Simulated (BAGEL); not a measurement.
# NCO (nco radical): ROHF/6-31G(d) (density fitting with qzvpp-jkfit, spherical functions)

Aim: the vertical doublet–quartet gap of NCO (nco radical) at ROHF/6-31G* (density fitting with qzvpp-jkfit, spherical functions), from 2 runs. 

The results are computed with BAGEL 1.2.2.

2 further runs of the same task are left out: 2 that didn't finish.

**What was measured.**

NIST CCCBDB quotes, for the gas: dipole moment 0.64 D.

The runs below are set against these values where they give the same quantity.

## Step 1: Starting point

The species is NCO (3 atoms), meant as a doublet with charge 0. As SMILES, `[N]=C=O`. The coordinates come from a PBE0-D4/def2-TZVP relaxation.

Bond lengths: N1–C2 1.222 Å, C2–O3 1.171 Å. Angles: N1–C2–O3 180.0°.

## Step 2: The energy at ROHF/6-31G(d) (density fitting with qzvpp-jkfit, spherical functions)

File job.json:

```json
{ "bagel" : [

{
  "title" : "molecule",
  "basis" : "6-31gs.json",
  "df_basis" : "qzvpp-jkfit",
  "angstrom" : true,
  "geometry" : [
    { "atom" : "N", "xyz" : [    0.968200,    0.423100,    0.579200 ] },
    { "atom" : "C", "xyz" : [   -0.013800,   -0.006000,   -0.008300 ] },
    { "atom" : "O", "xyz" : [   -0.954400,   -0.417100,   -0.571000 ] }
  ]
},
{
  "title" : "rohf",
  "nopen" : 1
},
{
  "title" : "print",
  "file" : "orbitals.molden",
  "orbitals" : true
}

]}
```

The basis set 6-31G* is read from a file made from the Basis Set Exchange's data (not shown).

Started as:

```bash
$ BAGEL_NUM_THREADS=1 BAGEL job.json > job.out
```

Log:

```text
* using 1 threads per process

  ===============================================================
  ===============================================================

  *** Geometry ***

  { "atom" : "N", "xyz" : [      1.829633,      0.799543,      1.094529 ] },
  { "atom" : "C", "xyz" : [     -0.026078,     -0.011338,     -0.015685 ] },
  { "atom" : "O", "xyz" : [     -1.803555,     -0.788205,     -1.079034 ] },

  Number of auxiliary basis functions:      229

  Since a DF basis is specified, we compute 2- and 3-index integrals:
    o Being stored without compression. Storage requirement is 0.003 GB

  Number of basis functions:       42
  Number of electrons      :       21

    * METHOD: MOLECULE                             0.03

  *** Open-shell HF ***

  === Nuclear Repulsion ===
    52.2688804561

      * DIIS with orbital gradients will be used.

  === ROHF iteration (6-31gs.json) ===
      0       -167.00464751          0.05939131           0.01
      1       -167.06667053          0.04363708           0.01
      2       -167.08785726          0.03282026           0.01
      3       -167.11624475          0.00304697           0.01
      4       -167.11654729          0.00148224           0.01
      5       -167.11680226          0.00055072           0.01
      6       -167.11691215          0.00024494           0.01
      7       -167.11696760          0.00008041           0.01
      8       -167.11699885          0.00002397           0.01
      9       -167.11700490          0.00000892           0.01
     10       -167.11700514          0.00000605           0.01
     11       -167.11700516          0.00000310           0.01
     12       -167.11700509          0.00000107           0.01
     13       -167.11700511          0.00000053           0.01
     14       -167.11700511          0.00000022           0.01
     15       -167.11700511          0.00000011           0.01
     16       -167.11700512          0.00000004           0.01
     17       -167.11700512          0.00000002           0.01
     18       -167.11700512          0.00000001           0.01
    * SCF iteration converged.

    * S^2 (ROHF) is 0.7500

    * Permanent dipole moment:
           (    0.110405,     0.048178,     0.066074) a.u.

    * METHOD: ROHF                                 0.21

    * METHOD: PRINT                                0.00

  ===============================================================
```

Wall time 0.4 s (1 thread of Arm Neoverse V2, shared host).

## Step 3: The quartet at the same level

File calc.json:

```json
{ "bagel": [

{
  "title": "molecule",
  "basis": "6-31gs.json",
  "df_basis": "qzvpp-jkfit",
  "angstrom": true,
  "geometry": [
    { "atom": "N", "xyz": [    0.968200,    0.423100,    0.579200 ] },
    { "atom": "C", "xyz": [   -0.013800,   -0.006000,   -0.008300 ] },
    { "atom": "O", "xyz": [   -0.954400,   -0.417100,   -0.571000 ] }
  ]
},
{
  "title": "rohf",
  "nopen": 3
},
{
  "title": "print",
  "file": "orbitals.molden",
  "orbitals": true
}

]}
```

The basis set 6-31G* is read from a file made from the Basis Set Exchange's data (not shown).

Started as:

```bash
$ BAGEL_NUM_THREADS=1 BAGEL calc.json > calc.out
```

Log:

```text
* using 1 threads per process

  ===============================================================
  ===============================================================

  *** Geometry ***

  { "atom" : "N", "xyz" : [      1.829633,      0.799543,      1.094529 ] },
  { "atom" : "C", "xyz" : [     -0.026078,     -0.011338,     -0.015685 ] },
  { "atom" : "O", "xyz" : [     -1.803555,     -0.788205,     -1.079034 ] },

  Number of auxiliary basis functions:      229

  Since a DF basis is specified, we compute 2- and 3-index integrals:
    o Being stored without compression. Storage requirement is 0.003 GB

  Number of basis functions:       42
  Number of electrons      :       21

    * METHOD: MOLECULE                             0.03

  *** Open-shell HF ***

  === Nuclear Repulsion ===
    52.2688804561

      * DIIS with orbital gradients will be used.

  === ROHF iteration (6-31gs.json) ===
      0       -166.79735002          0.04850566           0.01
      1       -166.83591773          0.04303600           0.01
      2       -166.84730727          0.03807563           0.01
      3       -166.89314872          0.00275691           0.01
      4       -166.89364972          0.00115647           0.01
      5       -166.89411509          0.00054356           0.01
      6       -166.89424003          0.00014136           0.01
      7       -166.89434104          0.00005415           0.01
      8       -166.89434529          0.00003034           0.01
      9       -166.89434314          0.00002066           0.01
     10       -166.89434308          0.00001675           0.01
     11       -166.89434279          0.00000906           0.01
     12       -166.89434368          0.00000536           0.01
     13       -166.89434403          0.00000283           0.01
     14       -166.89434411          0.00000108           0.01
     15       -166.89434391          0.00000036           0.01
     16       -166.89434382          0.00000013           0.01
     17       -166.89434382          0.00000007           0.01
     18       -166.89434382          0.00000002           0.01
     19       -166.89434382          0.00000001           0.01
     20       -166.89434382          0.00000001           0.01
    * SCF iteration converged.

    * S^2 (ROHF) is 3.7500

    * Permanent dipole moment:
           (   -0.329329,    -0.143765,    -0.197076) a.u.

    * METHOD: ROHF                                 0.23

    * METHOD: PRINT                                0.00

  ===============================================================
```

Wall time 0.42 s (1 thread of Arm Neoverse V2, shared host).

## Step 4: Summary of results

At ROHF/6-31G* (density fitting with qzvpp-jkfit, spherical functions):

```
                                        quantity          value
                           doublet: total energy  -167.11701 Eh
                          doublet: dipole moment         0.35 D
                                   doublet: ⟨S²⟩          0.750
                           quartet: total energy  -166.89434 Eh
                          quartet: dipole moment         1.04 D
                                   quartet: ⟨S²⟩          3.750
vertical energy of the quartet above the doublet       6.059 eV
```

In words: At this shape the quartet lies 6.06 eV (140 kcal/mol) above the doublet. Experiment gives 0.64 D for the dipole moment (NIST CCCBDB), so the computed value is 0.29 D (45 %) too low.
